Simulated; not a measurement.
# B2+ (doublet): from Hartree-Fock to the top rungs at distance B1–B2 = 2.663 Å, cc-pVTZ, part 2 of 2

Gaussian basis; cc-pVTZ, core rule «outside noble gas», up to 2 orbitals frozen. Earlier steps stand in the parts before.

**9. CASSCF and MRCISD+Q, 3 electrons in 3 orbitals**

The input, in.yaml:

```yaml
crystal:
  periodic: [false, false, false]
  atoms:
    - {symbol: B, position_ang: [0.000000, 0.000000, 0.000000]}
    - {symbol: B, position_ang: [0.000000, 0.000000, 2.663000]}
basis:
  gaussian: {orbitals: cc-pVTZ}
total_charge: 1
magnetization: {spin_polarized: false, initial_magnetization: 1}
correlation: {method: fic_mrcisd_q, electrons: outside_noble_gas, active_space: {window: {electrons: 3, orbitals: 3}}}
```

Run with:

```bash
$ dft run in.yaml --threads 1 --pin off --events-out ev --progress --plain --max-ram 2393MiB
```

Log, shortened:

```text
Functional definition: HF
  name "HF"
  cite "Fock, Z. Phys. 61, 126 (1930) doi:10.1007/BF01340294"
  parent pbe
[...]
357 factors; integrals over basis functions are off by at most 7.5e-4 eV
[...]
mean field -1328.26965675 eV, -48.8130095520 hartree, gradient 3.9e-6 eV, S^2 0.750000; 4 other end points of the search recorded, 0 dependent functions left out
reference -1328.26965675 eV, -48.8130095520 hartree; 5, 4 occupied and 55, 56 virtual orbitals, 357 factors
state -1328.91987973 eV, -48.8369048060 hartree
contracted CI cycle   1: correlation 0.00000000 eV, 0.0000000000 hartree, residual 1.10e1 eV
contracted CI cycle   2: correlation -2.66591202 eV, -0.0979704597 hartree, residual 3.54e0 eV
contracted CI cycle   3: correlation -2.93840663 eV, -0.1079844519 hartree, residual 1.39e0 eV
contracted CI cycle   4: correlation -2.97445192 eV, -0.1093090920 hartree, residual 5.52e-1 eV
[...]
contracted CI cycle   5: correlation -2.98670318 eV, -0.1097593173 hartree, residual 2.07e-1 eV
contracted CI cycle   6: correlation -2.98764828 eV, -0.1097940493 hartree, residual 9.31e-2 eV
contracted CI cycle   7: correlation -2.98782743 eV, -0.1098006330 hartree, residual 4.18e-2 eV
contracted CI cycle   8: correlation -2.98786300 eV, -0.1098019398 hartree, residual 1.65e-2 eV
contracted CI cycle   9: correlation -2.98786859 eV, -0.1098021455 hartree, residual 6.65e-3 eV
contracted CI cycle  10: correlation -2.98786957 eV, -0.1098021815 hartree, residual 2.79e-3 eV
contracted CI cycle  11: correlation -2.98786974 eV, -0.1098021876 hartree, residual 1.09e-3 eV
contracted CI cycle  12: correlation -2.98786976 eV, -0.1098021885 hartree, residual 4.11e-4 eV
state -1328.86678002 eV, -48.8349534277 hartree; corrected -1332.22409704 eV, -48.9583325525 hartree
state -1328.91987973 eV, -48.8369048060 hartree; corrected -1332.26279114 eV, -48.9597545342 hartree
Total energy: -1332.26279114 eV, -48.9597545342 hartree
```

Wall time 1.7 s (1 thread of Arm Neoverse V1, shared host).

From the report: 5 determinants; active occupations 1.93, 1.00, 0.07.

**10. CASSCF and NEVPT2, 3 electrons in 3 orbitals**

in.yaml: that of step 9 with these lines changed.

```diff
@@ -9,2 +9,2 @@
 magnetization: {spin_polarized: false, initial_magnetization: 1}
-correlation: {method: fic_mrcisd_q, electrons: outside_noble_gas, active_space: {window: {electrons: 3, orbitals: 3}}}
+correlation: {method: sc_nevpt2, electrons: outside_noble_gas, active_space: {window: {electrons: 3, orbitals: 3}}}
```

The command is unchanged.

Log, shortened:

```text
Functional definition: HF
  name "HF"
  cite "Fock, Z. Phys. 61, 126 (1930) doi:10.1007/BF01340294"
  parent pbe
[...]
357 factors; integrals over basis functions are off by at most 7.5e-4 eV
[...]
mean field -1328.26965675 eV, -48.8130095520 hartree, gradient 3.9e-6 eV, S^2 0.750000; 4 other end points of the search recorded, 0 dependent functions left out
reference -1328.26965675 eV, -48.8130095520 hartree; 5, 4 occupied and 55, 56 virtual orbitals, 357 factors
state -1328.91987973 eV, -48.8369048060 hartree
state -1328.91987973 eV, -48.8369048060 hartree; corrected -1330.99050379 eV, -48.9129988366 hartree
state -1328.86678002 eV, -48.8349534277 hartree
state -1328.86678002 eV, -48.8349534277 hartree; corrected -1330.94994452 eV, -48.9115083108 hartree
state -1328.91987973 eV, -48.8369048060 hartree; corrected -1330.99050379 eV, -48.9129988366 hartree
Total energy: -1330.99050379 eV, -48.9129988366 hartree
```

Run time: 1 s. Hardware: 1 thread of Arm Neoverse V1, shared host.

From the report: 5 determinants; active occupations 1.93, 1.00, 0.07.

**11. CASSCF and MRCISD+Q, 5 electrons in 8 orbitals**

in.yaml: that of step 10 with these lines changed.

```diff
@@ -9,2 +9,2 @@
 magnetization: {spin_polarized: false, initial_magnetization: 1}
-correlation: {method: sc_nevpt2, electrons: outside_noble_gas, active_space: {window: {electrons: 3, orbitals: 3}}}
+correlation: {method: fic_mrcisd_q, electrons: outside_noble_gas, active_space: {window: {electrons: 5, orbitals: 8}, shells: [{species: B, l: s, shell: 2}, {species: B, l: p, shell: 2}]}}
```

Same command.

Log, shortened:

```text
Functional definition: HF
  name "HF"
  cite "Fock, Z. Phys. 61, 126 (1930) doi:10.1007/BF01340294"
  parent pbe
[...]
684 factors; integrals over basis functions are off by at most 1.7e-7 eV
[...]
mean field -1328.26965779 eV, -48.8130095901 hartree, gradient 1.9e-6 eV, S^2 0.750000; 4 other end points of the search recorded, 0 dependent functions left out
reference -1328.26965779 eV, -48.8130095901 hartree; 5, 4 occupied and 55, 56 virtual orbitals, 684 factors
state -1330.92584189 eV, -48.9106225555 hartree
contracted CI cycle   1: correlation 0.00000000 eV, 0.0000000000 hartree, residual 8.11e0 eV
contracted CI cycle   2: correlation -1.17838203 eV, -0.0433047408 hartree, residual 1.87e0 eV
contracted CI cycle   3: correlation -1.23431825 eV, -0.0453603591 hartree, residual 3.87e-1 eV
contracted CI cycle   4: correlation -1.23645957 eV, -0.0454390511 hartree, residual 7.40e-2 eV
contracted CI cycle   5: correlation -1.23654267 eV, -0.0454421051 hartree, residual 1.79e-2 eV
contracted CI cycle   6: correlation -1.23654731 eV, -0.0454422755 hartree, residual 3.87e-3 eV
contracted CI cycle   7: correlation -1.23654753 eV, -0.0454422834 hartree, residual 8.94e-4 eV
state -1330.92584189 eV, -48.9106225555 hartree; corrected -1332.20283664 eV, -48.9575512469 hartree
Total energy: -1332.20283664 eV, -48.9575512469 hartree
Checks for a lower state left out: starts, orbital_swaps
```

Wall time 2.6 s (1 thread of Arm Neoverse V1, shared host); peak memory 0.25 GiB.

From the report: 192 determinants; active occupations 1.90, 1.83, 0.99, 0.06, 0.06, 0.06, 0.06, 0.04.

**12. CASSCF and NEVPT2, 5 electrons in 8 orbitals**

The input, in.yaml:

```yaml
crystal:
  periodic: [false, false, false]
  atoms:
    - {symbol: B, position_ang: [0.000000, 0.000000, 0.000000]}
    - {symbol: B, position_ang: [0.000000, 0.000000, 2.663000]}
basis:
  gaussian: {orbitals: cc-pVTZ}
total_charge: 1
magnetization: {spin_polarized: false, initial_magnetization: 1}
correlation: {method: sc_nevpt2, electrons: outside_noble_gas, active_space: {window: {electrons: 5, orbitals: 8}, shells: [{species: B, l: s, shell: 2}, {species: B, l: p, shell: 2}]}}
```

The command is unchanged.

Log:

```text
Functional definition: HF
  name "HF"
  cite "Fock, Z. Phys. 61, 126 (1930) doi:10.1007/BF01340294"
  parent pbe
  exchange = exact_x
  correlation = 0
684 factors; integrals over basis functions are off by at most 1.7e-7 eV
mean field evaluation 1: about -1328.1828 eV, gradient 2.5e0 eV
mean field evaluation 2: about -1328.1827 eV, gradient 2.5e0 eV
mean field evaluation 4: about -1328.2692 eV, gradient 2.8e-1 eV
mean field evaluation 8: about -1328.2697 eV, gradient 2.7e-6 eV
mean field evaluation 16: about -1328.2597 eV, gradient 3.2e-1 eV
mean field evaluation 32: about -1328.1810 eV, gradient 9.3e-1 eV
mean field -1328.26965779 eV, -48.8130095901 hartree, gradient 1.9e-6 eV, S^2 0.750000; 4 other end points of the search recorded, 0 dependent functions left out
reference -1328.26965779 eV, -48.8130095901 hartree; 5, 4 occupied and 55, 56 virtual orbitals, 684 factors
state -1330.92584189 eV, -48.9106225555 hartree
state -1330.92584189 eV, -48.9106225555 hartree; corrected -1331.91751574 eV, -48.9470658973 hartree
Total energy: -1331.91751574 eV, -48.9470658973 hartree
Checks for a lower state left out: starts, orbital_swaps
```

Run time: 1.1 s. Hardware: 1 thread of Arm Neoverse V1, shared host.

From the report: 192 determinants; active occupations 1.90, 1.83, 0.99, 0.06, 0.06, 0.06, 0.06, 0.04.

**13. Full CI**

The input, in.yaml:

```yaml
crystal:
  periodic: [false, false, false]
  atoms:
    - {symbol: B, position_ang: [0.000000, 0.000000, 0.000000]}
    - {symbol: B, position_ang: [0.000000, 0.000000, 2.663000]}
basis:
  gaussian: {orbitals: cc-pVTZ}
total_charge: 1
magnetization: {spin_polarized: false, initial_magnetization: 1}
correlation: {method: fci, electrons: outside_noble_gas}
```

Same command.

Log:

```text
Functional definition: HF
  name "HF"
  cite "Fock, Z. Phys. 61, 126 (1930) doi:10.1007/BF01340294"
  parent pbe
  exchange = exact_x
  correlation = 0
684 factors; integrals over basis functions are off by at most 1.7e-7 eV
mean field evaluation 1: about -1328.1828 eV, gradient 2.5e0 eV
mean field evaluation 2: about -1328.1827 eV, gradient 2.5e0 eV
mean field evaluation 4: about -1328.2692 eV, gradient 2.8e-1 eV
mean field evaluation 8: about -1328.2697 eV, gradient 2.7e-6 eV
mean field evaluation 16: about -1328.2597 eV, gradient 3.2e-1 eV
mean field evaluation 32: about -1328.1810 eV, gradient 9.3e-1 eV
mean field -1328.26965779 eV, -48.8130095901 hartree, gradient 1.9e-6 eV, S^2 0.750000; 4 other end points of the search recorded, 0 dependent functions left out
2 core orbitals not correlated: weight in the atoms' cores, before any rotation towards them, 1.000 or more for the frozen orbitals, at most 0.000 for the correlated occupied ones
reference -1328.26965779 eV, -48.8130095901 hartree; 3, 2 occupied and 55, 56 virtual orbitals, 684 factors
state -1332.19123712 eV, -48.9571249723 hartree
Total energy: -1332.19123712 eV, -48.9571249723 hartree
```

Wall time 2.2 min (1 thread of Arm Neoverse V1, shared host); peak memory 0.79 GiB.

From the report: 6,390,972 determinants, symmetry Ag.

**14. How many determinants matter**

Natural occupations of the FCI state about the gap (report; correlated orbitals 1 to 10): 1.886, 1.830, 0.977, 0.056, 0.055, 0.055, 0.050, 0.050, 0.007, 0.006. The count of effectively unpaired electrons, Σ n²(2 − n)², is 1.20; a single determinant of this spin has 1.

**15. Misses and costs**

The yardstick is full CI for this spin, exact in this basis with these frozen cores. Rows without a time are mean-field rows or come out of runs for another level: lower rungs of the coupled-cluster runs, CASSCF and MRCISD of the multireference runs, or the Hartree-Fock search.

Differences are taken before rounding.

```
          method  energy from the lowest ROHF (kcal/mol)  from FCI (kcal/mol)     time
             ROHF                                   0.00               +90.43         
             UHF                                  -8.37               +82.07         
            RMP2                                 -60.86               +29.58         
            UMP2                                 -59.82               +30.61         
            CISD                                 -82.18                +8.25    1.7 s
           RCCSD                                 -87.36                +3.08         
           UCCSD                                 -87.62                +2.81         
        RCCSD(T)                                 -89.75                +0.68    1.4 s
        UCCSD(T)                                 -89.74                +0.69    1.8 s
         BCCD(T)                                 -89.72                +0.72      2 s
          RCCSDT                                 -90.34                +0.09         
          UCCSDT                                 -90.35                +0.08         
       RCCSDT(Q)                                 -90.42                +0.01     20 s
       UCCSDT(Q)                                 -90.43                 0.00     21 s
     CASSCF pair                                 -14.99               +75.44         
     NEVPT2 pair                                 -62.74               +27.69      1 s
     MRCISD pair                                 -83.74                +6.69         
   MRCISD+Q pair                                 -92.08                -1.65    1.7 s
  CASSCF valence                                 -61.25               +29.18         
  NEVPT2 valence                                 -84.12                +6.31    1.1 s
  MRCISD valence                                 -89.77                +0.67         
MRCISD+Q valence                                 -90.70                -0.27    2.6 s
             FCI                                 -90.43                    0  2.2 min
```

Among the levels timed on like hardware and quicker than the yardstick, those that no quicker one beats, quickest first: NEVPT2 pair (1 s, +27.69 kcal/mol); NEVPT2 valence (1.1 s, +6.31 kcal/mol); RCCSD(T) (1.4 s, +0.68 kcal/mol); MRCISD+Q valence (2.6 s, -0.27 kcal/mol); RCCSDT(Q) (20 s, +0.01 kcal/mol); UCCSDT(Q) (21 s, 0.00 kcal/mol).

**16. Results**

The summary covers parts 1 to 2.

| quantity | value |
| --- | --- |
| FCI from the ROHF energy | -3.9216 eV |
| RMP2 from FCI | +29.58 kcal/mol |
| UMP2 from FCI | +30.61 kcal/mol |
| RCCSD from FCI | +3.08 kcal/mol |
| RCCSD(T) from FCI | +0.68 kcal/mol |
| UCCSD(T) from FCI | +0.69 kcal/mol |
| RCCSDT(Q) from FCI | +0.01 kcal/mol |
| UCCSDT(Q) from FCI | 0.00 kcal/mol |
| NEVPT2 pair from FCI | +27.69 kcal/mol |
| MRCISD+Q pair from FCI | -1.65 kcal/mol |
| NEVPT2 valence from FCI | +6.31 kcal/mol |
| levels within 1 kcal/mol (43 meV) | RCCSD(T), UCCSD(T), BCCD(T), RCCSDT, UCCSDT, RCCSDT(Q), UCCSDT(Q), MRCISD valence, MRCISD+Q valence |
| T1 diagnostic | 0.038 |
| effectively unpaired electrons | 1.20 |

**Reading.** RCCSD(T) lands +0.68 kcal/mol from the yardstick (0.8 % of the correlation energy). MRCISD+Q pair, MRCISD+Q valence fall below full CI: the +Q correction isn't variational, and the cores differ from full CI's. One determinant dominates. Of the multireference levels listed MRCISD+Q valence comes nearest in total energy (-0.27 kcal/mol), which doesn't show that its space is the better one. These misses are within one basis, not against nature; the frozen cores of restricted and unrestricted runs differ, which can shift their rows.

Levels on UHF freeze UHF's core orbitals, full CI those of ROHF, so the U rows can settle a little off it for that reason alone.

With open shells the CI space here admits some higher excitations, so it is larger than plain CISD.

For cost: UCCSDT(Q) gets within 0.00 kcal/mol in 21 s, where FCI took 2.2 min; the quickest level in the cost chart, NEVPT2 pair, takes 1 s and misses by 27.69 kcal/mol.
